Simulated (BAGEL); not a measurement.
# HF/def2-TZVP (density fitting with qzvpp-jkfit) run of C2H3F (SMILES C=CF)

Aim: the vertical ionisation energy of C2H3F at HF/def2-TZVP (density fitting with qzvpp-jkfit), from 2 runs. 

The results are computed with BAGEL 1.2.2.

**The experiment to reproduce.**

From NIST CCCBDB, for the gas: dipole moment 1.43 D.

The runs below are set against these values where they give the same quantity.

## (1) The molecule

C2H3F has 6 atoms, charge 0, and is taken as a singlet. SMILES: `C=CF`. The coordinates come from a PBE0-D4/def2-TZVP relaxation.

Bond lengths: C1–C2 1.316 Å, C2–F3 1.336 Å, C1–H4 1.082 Å, C1–H5 1.081 Å, C2–H6 1.084 Å. Angles: C1–C2–F3 122.3°, C1–C2–H6 125.7°, F3–C2–H6 112.0°, C2–C1–H4 121.6°, C2–C1–H5 119.2°, H4–C1–H5 119.2°.

## (2) A single-point energy at HF/def2-TZVP (density fitting with qzvpp-jkfit)

hf.json reads:

```json
{ "bagel" : [

{
  "title" : "molecule",
  "basis" : "def2-tzvp.json",
  "df_basis" : "qzvpp-jkfit",
  "angstrom" : "true",
  "geometry" : [
    { "atom" : "C", "xyz" : [   -0.536200,    0.076400,   -0.442800 ] },
    { "atom" : "C", "xyz" : [    0.490000,   -0.016300,    0.376600 ] },
    { "atom" : "F", "xyz" : [    0.966200,   -1.192400,    0.795500 ] },
    { "atom" : "H", "xyz" : [   -1.043900,   -0.803300,   -0.816600 ] },
    { "atom" : "H", "xyz" : [   -0.880200,    1.054100,   -0.749700 ] },
    { "atom" : "H", "xyz" : [    1.046100,    0.817400,    0.790700 ] }
  ]
},
{
  "title" : "hf"
},
{
  "title" : "print",
  "file" : "orbitals.molden",
  "orbitals" : "true"
}

]}
```

The basis set def2-TZVP is read from a file made from the Basis Set Exchange's data (not shown).

Started as:

```
$ BAGEL_NUM_THREADS=1 BAGEL hf.json > hf.out
```

What it wrote:

```text
* using 1 threads per process

  ===============================================================
  ===============================================================

  *** Geometry ***

  { "atom" : "C", "xyz" : [     -1.013271,      0.144375,     -0.836771 ] },
  { "atom" : "C", "xyz" : [      0.925966,     -0.030803,      0.711671 ] },
  { "atom" : "F", "xyz" : [      1.825853,     -2.253309,      1.503277 ] },
  { "atom" : "H", "xyz" : [     -1.972685,     -1.518017,     -1.543150 ] },
  { "atom" : "H", "xyz" : [     -1.663337,      1.991960,     -1.416728 ] },
  { "atom" : "H", "xyz" : [      1.976842,      1.544662,      1.494206 ] },

  Number of auxiliary basis functions:      281

  Since a DF basis is specified, we compute 2- and 3-index integrals:
    o Being stored without compression. Storage requirement is 0.028 GB

  Number of basis functions:      111
  Number of electrons      :       24

    * METHOD: MOLECULE                             0.10

  *** RHF ***

  === Nuclear Repulsion ===
    67.7932978193

      * DIIS with orbital gradients will be used.

  === RHF iteration (def2-tzvp.json) ===
      0       -176.80714834          0.01956545           0.02
      1       -176.92375381          0.01020437           0.02
      2       -176.95942019          0.00206186           0.02
      3       -176.96125522          0.00070639           0.02
      4       -176.96146038          0.00014399           0.02
      5       -176.96147568          0.00004577           0.02
      6       -176.96147772          0.00003200           0.02
      7       -176.96147834          0.00000582           0.02
      8       -176.96147838          0.00000155           0.02
      9       -176.96147838          0.00000081           0.02
     10       -176.96147838          0.00000027           0.02
     11       -176.96147838          0.00000009           0.02
     12       -176.96147838          0.00000003           0.02
     13       -176.96147838          0.00000001           0.02
    * SCF iteration converged.

    * Permanent dipole moment:
           (    0.188593,    -0.566079,     0.169217) a.u.

    * METHOD: HF                                   0.40

    * METHOD: PRINT                                0.02

  ===============================================================
```

It took 0.68 s on 1 thread of Arm Neoverse V2, shared host.

## (3) The doublet cation

input.json reads:

```json
{ "bagel" : [

{
  "title" : "molecule",
  "basis" : "def2-tzvp.json",
  "df_basis" : "qzvpp-jkfit",
  "angstrom" : "true",
  "geometry" : [
    { "atom" : "C", "xyz" : [   -0.536200,    0.076400,   -0.442800 ] },
    { "atom" : "C", "xyz" : [    0.490000,   -0.016300,    0.376600 ] },
    { "atom" : "F", "xyz" : [    0.966200,   -1.192400,    0.795500 ] },
    { "atom" : "H", "xyz" : [   -1.043900,   -0.803300,   -0.816600 ] },
    { "atom" : "H", "xyz" : [   -0.880200,    1.054100,   -0.749700 ] },
    { "atom" : "H", "xyz" : [    1.046100,    0.817400,    0.790700 ] }
  ]
},
{ "title" : "uhf", "charge" : 1, "nopen" : 1 },
{ "title" : "print", "file" : "orbitals.molden", "orbitals" : "true" }

]}
```

The basis set def2-TZVP is read from a file made from the Basis Set Exchange's data (not shown).

Started as:

```
$ BAGEL_NUM_THREADS=1 BAGEL input.json > input.out
```

What it wrote:

```text
* using 1 threads per process

  ===============================================================
  ===============================================================

  *** Geometry ***

  { "atom" : "C", "xyz" : [     -1.013271,      0.144375,     -0.836771 ] },
  { "atom" : "C", "xyz" : [      0.925966,     -0.030803,      0.711671 ] },
  { "atom" : "F", "xyz" : [      1.825853,     -2.253309,      1.503277 ] },
  { "atom" : "H", "xyz" : [     -1.972685,     -1.518017,     -1.543150 ] },
  { "atom" : "H", "xyz" : [     -1.663337,      1.991960,     -1.416728 ] },
  { "atom" : "H", "xyz" : [      1.976842,      1.544662,      1.494206 ] },

  Number of auxiliary basis functions:      281

  Since a DF basis is specified, we compute 2- and 3-index integrals:
    o Being stored without compression. Storage requirement is 0.028 GB

  Number of basis functions:      111
  Number of electrons      :       24

    * METHOD: MOLECULE                             0.10

  *** Open-shell HF ***

  === Nuclear Repulsion ===
    67.7932978193

      * DIIS with orbital gradients will be used.

  === UHF iteration (def2-tzvp.json) ===
      0       -176.48786128          0.03539614           0.05
      1       -176.57488253          0.02359788           0.06
      2       -176.60050133          0.01635272           0.06
      3       -176.62404693          0.00118484           0.06
      4       -176.62440527          0.00031804           0.06
      5       -176.62444529          0.00015477           0.06
      6       -176.62446391          0.00006471           0.06
      7       -176.62446809          0.00002322           0.06
      8       -176.62446914          0.00001031           0.06
      9       -176.62446935          0.00000437           0.05
     10       -176.62446938          0.00000190           0.06
     11       -176.62446939          0.00000075           0.05
     12       -176.62446940          0.00000034           0.06
     13       -176.62446940          0.00000021           0.06
     14       -176.62446940          0.00000007           0.06
     15       -176.62446940          0.00000003           0.06
     16       -176.62446940          0.00000001           0.05
     17       -176.62446940          0.00000001           0.06
    * SCF iteration converged.

    * S^2 (UHF) is 0.7559

    * Permanent dipole moment:
           (    0.801934,    -1.259905,     0.680796) a.u.

    * METHOD: UHF                                  1.11

    * METHOD: PRINT                                0.02

  ===============================================================
```

Run time: 1.4 s. Hardware: 1 thread of Arm Neoverse V2, shared host.

## (4) Summary of results

At HF/def2-TZVP (density fitting with qzvpp-jkfit):

```
                                          quantity          value
                       singlet C2H3F: total energy  -176.96148 Eh
                      singlet C2H3F: dipole moment         1.58 D
                        singlet C2H3F: HOMO energy      -10.49 eV
                        singlet C2H3F: LUMO energy        4.11 eV
                      singlet C2H3F: HOMO–LUMO gap       14.60 eV
                      doublet cation: total energy  -176.62447 Eh
                              doublet cation: ⟨S²⟩          0.756
vertical ionisation energy (to the doublet cation)       9.170 eV
```

What this shows: The vertical ionisation energy comes to 9.17 eV (885 kJ/mol). −ε(HOMO) before ionisation, 10.49 eV, is 1.32 eV above this ionisation energy. At HF/def2-TZVP: Experiment gives 1.43 D for the dipole moment (NIST CCCBDB), so the computed value is 0.15 D (10 %) too high.
